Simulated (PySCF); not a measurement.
# C2H3N (isocyanomethane): PBE0/def2-SVPD

Aim: the vertical ionisation energy of C2H3N (isocyanomethane) at PBE0/def2-SVPD, from 2 runs. Input form: a Python script.

The results are computed with PySCF 2.14.0.

2 further runs of the same task are left out: 1 that didn't finish, 1 set aside as unsound or not needed.

**Experimental background.**

From NIST CCCBDB, for the gas: dipole moment 3.85 D.

How close the calculation comes is told below.

## (1) The molecule

C2H3N has 6 atoms, charge 0, and is taken as a singlet. As SMILES, `[C-]#[N+]C`. Geometry: relaxed at PBE0-D4/def2-TZVP.

Bond lengths: C1–N2 1.164 Å, N2–C3 1.409 Å, C3–H4 1.091 Å, C3–H5 1.091 Å, C3–H6 1.091 Å. Angles: C1–N2–C3 180.0°, N2–C3–H4 109.9°, N2–C3–H5 109.9°, N2–C3–H6 109.9°, H4–C3–H5 109.1°, H4–C3–H6 109.1°, H5–C3–H6 109.1°.

## (2) A single-point energy at PBE0/def2-SVPD

job.py

```python
from pyscf import gto, dft

mol = gto.M(
    atom=[
    ('C', (0.799440, -1.723200, 0.884040)),
    ('N', (0.355210, -0.765800, 0.392860)),
    ('C', (-0.182520, 0.393390, -0.201820)),
    ('H', (-1.130780, 0.156250, -0.686030)),
    ('H', (0.510850, 0.783150, -0.948300)),
    ('H', (-0.352210, 1.156210, 0.559240)),
],
    max_memory=1860,
    basis='def2-svpd',
    verbose=3,
    charge=0,
)

myscf = dft.RKS(mol, xc='pbe0')
myscf.conv_tol = 1e-10
myscf.grids.level = 5
myscf.kernel()
if not myscf.converged:
    myscf = myscf.newton().run(myscf.mo_coeff, myscf.mo_occ)

e_final = myscf.e_tot
print('E(%s) = %.9f' % ('PBE0', e_final))
```

On the command line:

```
$ OMP_NUM_THREADS=1 python job.py
```

The program printed:

```text
converged SCF energy = -132.461275188041
E(PBE0) = -132.461275188
```

Run time: 8.7 s. Hardware: 1 thread of Arm Neoverse V2, shared host; peak memory 0.4 GiB.

## (3) The doublet cation, same level

geometry.xyz

```xyz
6
C2H3N
C      0.799440    -1.723200     0.884040
N      0.355210    -0.765800     0.392860
C     -0.182520     0.393390    -0.201820
H     -1.130780     0.156250    -0.686030
H      0.510850     0.783150    -0.948300
H     -0.352210     1.156210     0.559240
```

job.py

```python
from pyscf import gto, dft

molecule = gto.M(
    atom='geometry.xyz',
    max_memory=1860,
    verbose=3,
    charge=1,
    basis='def2-svpd',
    spin=1,
)

mf = dft.UKS(molecule, xc='pbe0')
mf.grids.level = 5
mf.conv_tol = 1e-10
mf.kernel()
if not mf.converged:
    mf = mf.newton().run(mf.mo_coeff, mf.mo_occ)

e_final = mf.e_tot
print('E(%s) = %.9f' % ('PBE0', e_final))
```

On the command line:

```
$ OMP_NUM_THREADS=1 python job.py
```

The program printed:

```text
WARN: HOMO -0.341102708180835 >= LUMO -0.341102708180836

converged SCF energy = -132.051538896739  <S^2> = 0.79789146  2S+1 = 2.0473314
E(PBE0) = -132.051538897
```

Run time: 19 s. Hardware: 1 thread of Arm Neoverse V2, shared host; peak memory 0.42 GiB.

## (4) Outcome

Level: PBE0/def2-SVPD.

| quantity | value |
| --- | --- |
| singlet C2H3N: total energy | -132.46128 Eh |
| singlet C2H3N: dipole moment | 3.92 D |
| singlet C2H3N: HOMO energy | -8.59 eV |
| singlet C2H3N: LUMO energy | 0.50 eV |
| singlet C2H3N: HOMO–LUMO gap | 9.10 eV |
| doublet cation: total energy | -132.05154 Eh |
| doublet cation: HOMO energy (highest over α and β) | -17.14 eV |
| doublet cation: LUMO energy (lowest over α and β) | -13.34 eV |
| doublet cation: ⟨S²⟩ | 0.798 |
| vertical ionisation energy (to the doublet cation) | 11.149 eV |

What this shows: Removing an electron at fixed nuclei costs 11.15 eV (257 kcal/mol). The negative HOMO energy of the first species, 8.59 eV, lies 2.56 eV below that difference. Mulliken charges (singlet C2H3N) run from -0.43 on C1 to +0.61 on C3; in a basis this large or diffuse they mean little. At PBE0/def2-SVPD: Experiment gives 3.85 D for the dipole moment (NIST CCCBDB), so the computed value is 0.07 D (1.8 %) too high. Mulliken charges (doublet cation) run from +0.01 on N2 to +0.64 on C3; in a basis this large or diffuse they mean little.
